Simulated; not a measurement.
# Ladder of methods for the band gap of chalcopyrite AgAlS2

Reference value: 3.6 eV (measured, temperature not stated, no zero-point or thermal correction, direct or pseudo-direct at Γ; as tabulated in Ghosh et al. (2024), arXiv:2401.16805).

```csv
level (code),value (eV),difference (eV)
LDA+SOC,1.73 (direct),-1.87
BLYP,2.01,-1.59
PBE+SOC,1.94 (direct),-1.66
PBEsol+SOC,1.81 (direct),-1.79
RPBE,2.10,-1.50
r²SCAN+SOC,2.49 (direct),-1.11
HSE06+SOC,3.11 (direct),-0.49
PBE0+SOC,3.80 (direct),+0.20
```

Once the reference is moved by up to 0.25 eV (a margin picked here for doubts on the reference and the settings, and for temperature and zero-point motion) and values within 0.03 eV count as equal, the nearest can be PBE0+SOC (+0.20 eV) or HSE06+SOC (-0.49 eV). Lower measured gaps are also found in the literature, so the order of these two hybrids stays open. Among them LDA+SOC (-1.87 eV) misses by most.

Density-functional gaps are differences of (generalised) Kohn–Sham levels of a static lattice; semilocal ones lie below quasiparticle gaps as a rule. Measured gaps hold zero-point and thermal shifts unless a correction is named. Spin–orbit coupling is included only where a level's name says +SOC; with heavier elements it mostly lowers gaps and can invert bands.  Values are at a published cell (atoms relaxed with PBEsol). Cutoffs and k meshes differ between the levels. The program's density-functional and Hartree–Fock values are scalar-relativistic unless marked +SOC, with PAW data made under PBE.

Differences are worked out from the printed values.

The program is an electronic-structure code.
